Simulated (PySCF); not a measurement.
**Computed and published core binding energies of `FC(F)F`**

The experiment to reproduce (core binding energies): C 1s of C2 299.16 eV [1]; C 1s of C2 299.16 eV [2]; C 1s of C2 299.16 eV [3]; F 1s of F1/F3/F4 694.10 eV [3]. Sources and the comparison follow the method.

Compound: CHF3.
Z-matrix (Å and degrees, PBE0-D3(BJ)/def2-SVP geometry), rows numbered from 1:
```
F 
C   1  1.3275
F   2  1.3278  1  108.66
F   2  1.3274  1  108.66  3  -118.08
H   2  1.1032  1  110.28  3   120.97
```

Theory: PySCF, delta-SCF UKS SCAN, pcX-2 on the ionised atom, pcseg-1 elsewhere, spin-free X2C. These are vertical core ionisation energies against the vacuum level, from separate self-consistent calculations with and without the core hole.

```csv
atom,environment,level,this calculation (eV),reference (eV),difference (eV),source
C2,CF3 carbon,C 1s,299.03,299.16,-0.13,[1]
C2,CF3 carbon,C 1s,299.03,299.16,-0.13,[2]
C2,CF3 carbon,C 1s,299.03,299.16,-0.13,[3]
F1/F3/F4,fluorine of a CF3 group,F 1s,694.56,694.10,+0.46,[3]
```

[1] measured, gas; Thomas, Saethre, Boerve, Bozek, Huttula, Kukk, J. Phys. Chem. A 2004, 108, 4983 (carbon 1s photoelectron spectroscopy of halomethanes) Note: vertical.
[2] measured, gas; Wang, Chong, Molecules 2025, 30, 2887 (The role of exchange energy in modeling core-electron binding energies of strongly polar bonds) Note: vertical.
[3] measured, gas; CORE65 (Golze, Keller, Rinke, J. Phys. Chem. Lett. 2020, 11, 1840), as tabulated in Jana, Herbert, J. Chem. Phys. 2023, 158, 094111, SI

Task: How far is it from the measured entries?

Result: Over the 2 different measured values (2 distinct lines) the mean signed difference is +0.16 eV, the mean unsigned one 0.29 eV and the largest 0.46 eV. The calculation is vertical and has no vibrational structure, and measured positions depend on the energy calibration.

Atoms equivalent by their bonding share one computed value, that of the first of them. Geometry: PBE0-D3(BJ)/def2-SVP; no solvent, vibrations or thermal averaging.

The PySCF run behind this (5 atoms in its input) took 4.7 s on one thread of Intel Xeon Platinum 8259CL, with a peak memory of 0.35 GiB. The host was shared with other jobs.
